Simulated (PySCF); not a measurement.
# CCl4 (carbon tetrachloride): M06-L/def2-SVP

What is the energy change on altering one bond length of CCl4 (carbon tetrachloride) at M06-L/def2-SVP? Input form: a Python script.

The calculation is run with PySCF 2.14.0.

1 further run of the same task is left out (set aside as unsound or not needed).

## (1) Starting point

CCl4 has 5 atoms, charge 0, and is taken as a singlet. SMILES: `ClC(Cl)(Cl)Cl`. The shape is that of a GFN2-xTB optimisation.

Bond lengths: Cl1–C2 1.769 Å, C2–Cl3 1.769 Å, C2–Cl4 1.769 Å, C2–Cl5 1.769 Å. Angles: Cl1–C2–Cl3 109.4°, Cl1–C2–Cl4 109.5°, Cl1–C2–Cl5 109.5°, Cl3–C2–Cl4 109.5°, Cl3–C2–Cl5 109.5°, Cl4–C2–Cl5 109.5°.

## (2) A single-point energy at M06-L/def2-SVP

mol.xyz reads:

```xyz
5

Cl    -0.670280     0.147370     1.630230
C     -0.000110     0.000140    -0.000110
Cl     1.447100    -1.016220     0.047530
Cl    -1.202890    -0.736450    -1.067600
Cl     0.426170     1.605160    -0.610050
```

job.py reads:

```python
from pyscf import gto, dft

system = gto.M(
    atom='mol.xyz',
    verbose=4,
    charge=0,
    spin=0,
    basis='def2-svp',
    max_memory=1860,
)

mf = dft.RKS(system, xc='m06-l')
mf.grids.level = 5
mf.conv_tol = 1e-10
mf.kernel()
if not mf.converged:
    mf = mf.newton().run(mf.mo_coeff, mf.mo_occ)

e_tot = mf.e_tot
print(f'total energy: {e_tot:.8f} hartree')
```

Launch:

```sh
$ OMP_NUM_THREADS=1 python job.py
```

Standard output:

```text
PySCF version 2.14.0

[INPUT] num. atoms = 5
[INPUT] num. electrons = 74
[INPUT] charge = 0
[INPUT] spin (= nelec alpha-beta = 2S) = 0
[INPUT] symmetry False subgroup None
[INPUT] Mole.unit = angstrom
[INPUT] Symbol           X                Y                Z      unit          X                Y                Z       unit  Magmom
[INPUT]  1 Cl    -0.670280000000   0.147370000000   1.630230000000 AA   -1.266645626773   0.278488938977   3.080688220050 Bohr   0.0
[INPUT]  2 C     -0.000110000000   0.000140000000  -0.000110000000 AA   -0.000207869874   0.000264561657  -0.000207869874 Bohr   0.0
[INPUT]  3 Cl     1.447100000000  -1.016220000000   0.047530000000 AA    2.734622674858  -1.920377482306   0.089818682701 Bohr   0.0
[INPUT]  4 Cl    -1.202890000000  -0.736450000000  -1.067600000000 AA   -2.273132657978  -1.391688804436  -2.017471610586 Bohr   0.0
[INPUT]  5 Cl     0.426170000000   1.605160000000  -0.610050000000 AA    0.805344582506   3.033312786107  -1.152827422291 Bohr   0.0

nuclear repulsion = 439.696964471112
number of shells = 38
number of NR pGTOs = 168
number of NR cGTOs = 86
basis = def2-svp
ecp = {}

******** <class 'pyscf.dft.rks.RKS'> ********
method = RKS
initial guess = minao
damping factor = 0
level_shift factor = 0
DIIS = <class 'pyscf.scf.diis.CDIIS'>
diis_start_cycle = 1
diis_space = 8
diis_damp = 0
SCF conv_tol = 1e-10
SCF conv_tol_grad = None
SCF max_cycles = 50
direct_scf = True
direct_scf_tol = 1e-13
XC library pyscf.dft.libxc version 7.0.0
    S. Lehtola, C. Steigemann, M. J.T. Oliveira, and M. A.L. Marques.,  SoftwareX 7, 1–5 (2018)
XC functionals = m06-l
    Y. Zhao and D. G. Truhlar.,  Theor. Chem. Acc. 120, 215 (2008)
radial grids:
    Treutler-Ahlrichs [JCP 102, 346 (1995); DOI:10.1063/1.469408] (M4) radial grids

becke partition: Becke, JCP 88, 2547 (1988); DOI:10.1063/1.454033
pruning grids: <function nwchem_prune>
grids dens level: 5
symmetrized grids: False
atomic radii adjust function: <function treutler_atomic_radii_adjust>
small_rho_cutoff = 0
Set gradient conv threshold to 1e-05
Initial guess from minao.
tot grids = 215176
init E= -1878.77603828279
  HOMO = -0.327074304608799  LUMO = -0.066069974663197  gap/eV = 7.10229
cycle= 1 E= -1878.18128661395  delta_E= 0.595  |g|= 0.606  |ddm|= 2.62
  HOMO = -0.294790144934468  LUMO = -0.135086108983088  gap/eV = 4.34577
cycle= 2 E= -1877.74266707852  delta_E= 0.439  |g|= 1.53  |ddm|= 1.77
  HOMO = -0.283541634589434  LUMO = -0.0691353668005448  gap/eV = 5.83429
cycle= 3 E= -1878.27146986858  delta_E= -0.529  |g|= 0.0477  |ddm|= 1.26
  HOMO = -0.293100006589085  LUMO = -0.0774621995038247  gap/eV = 5.86780
cycle= 4 E= -1878.27189587613  delta_E= -0.000426  |g|= 0.0176  |ddm|= 0.0728
  HOMO = -0.291217428608818  LUMO = -0.075441189511138  gap/eV = 5.87157
cycle= 5 E= -1878.27197150267  delta_E= -7.56e-05  |g|= 0.0017  |ddm|= 0.0212
  HOMO = -0.291218586340754  LUMO = -0.0753743802776743  gap/eV = 5.87342
cycle= 6 E= -1878.27197226586  delta_E= -7.63e-07  |g|= 0.000223  |ddm|= 0.00257
  HOMO = -0.291237152923792  LUMO = -0.0754098501668952  gap/eV = 5.87296
cycle= 7 E= -1878.27197227921  delta_E= -1.34e-08  |g|= 1.14e-05  |ddm|= 0.000324
  HOMO = -0.291237381634813  LUMO = -0.0754093439699872  gap/eV = 5.87298
cycle= 8 E= -1878.27197227923  delta_E= -2.09e-11  |g|= 5.96e-06  |ddm|= 2.42e-05
  HOMO = -0.291236557192224  LUMO = -0.0754093179634778  gap/eV = 5.87296
Extra cycle  E= -1878.27197227923  delta_E= 6.82e-12  |g|= 7.91e-06  |ddm|= 2.43e-05
converged SCF energy = -1878.27197227923
total energy: -1878.27197228 hartree
```

Wall time 23 s (1 thread of Arm Neoverse V2, shared host); peak memory 0.46 GiB.

## (3) The distorted shape at the same level

calc.py reads:

```python
from pyscf import gto, dft

molecule = gto.M(
    atom='''
Cl    -1.005377     0.220988     2.445430
C     -0.000110     0.000140    -0.000110
Cl     1.447100    -1.016220     0.047530
Cl    -1.202890    -0.736450    -1.067600
Cl     0.426170     1.605160    -0.610050
''',
    max_memory=1860,
    basis='def2-svp',
    verbose=3,
)

mf = dft.RKS(molecule)
mf.xc = 'm06-l'
mf.conv_tol = 1e-10
mf.grids.level = 5
mf.kernel()
if not mf.converged:
    mf = mf.newton().run(mf.mo_coeff, mf.mo_occ)

e_final = mf.e_tot
print('E = %.10f Eh' % e_final)
```

Launch:

```sh
$ OMP_NUM_THREADS=1 python calc.py
```

Standard output:

```text
converged SCF energy = -1878.20287593306
E = -1878.2028759331 Eh
```

Run time: 35 s. Hardware: 1 thread of Arm Neoverse V2, shared host; peak memory 0.46 GiB.

## (4) Outcome

At M06-L/def2-SVP:

| quantity | value |
| --- | --- |
| first shape: total energy | -1878.27197 Eh |
| first shape: dipole moment | 0.00 D |
| first shape: HOMO energy | -7.92 eV |
| first shape: LUMO energy | -2.05 eV |
| first shape: HOMO–LUMO gap | 5.87 eV |
| distorted shape: total energy | -1878.20288 Eh |
| distorted shape: dipole moment | 3.48 D |
| distorted shape: HOMO energy | -6.84 eV |
| distorted shape: LUMO energy | -5.72 eV |
| distorted shape: HOMO–LUMO gap | 1.12 eV |
| energy change with the Cl1–C2 bond stretched from 1.769 to 2.653 Å | 1.880 eV |

**Reading.** One bond (distorted shape) is far stretched, which a spin-restricted single reference describes badly; a broken-symmetry solution may lie lower. With the Cl1–C2 bond stretched from 1.769 to 2.653 Å the energy rises by 1.88 eV (43 kcal/mol). The first shape isn't relaxed at this level, so the change isn't measured from a minimum. A restricted reference can't describe the breaking bond well at this length. Mulliken charges (first shape) run from -0.05 on Cl3 to +0.20 on C2; they depend strongly on the basis.
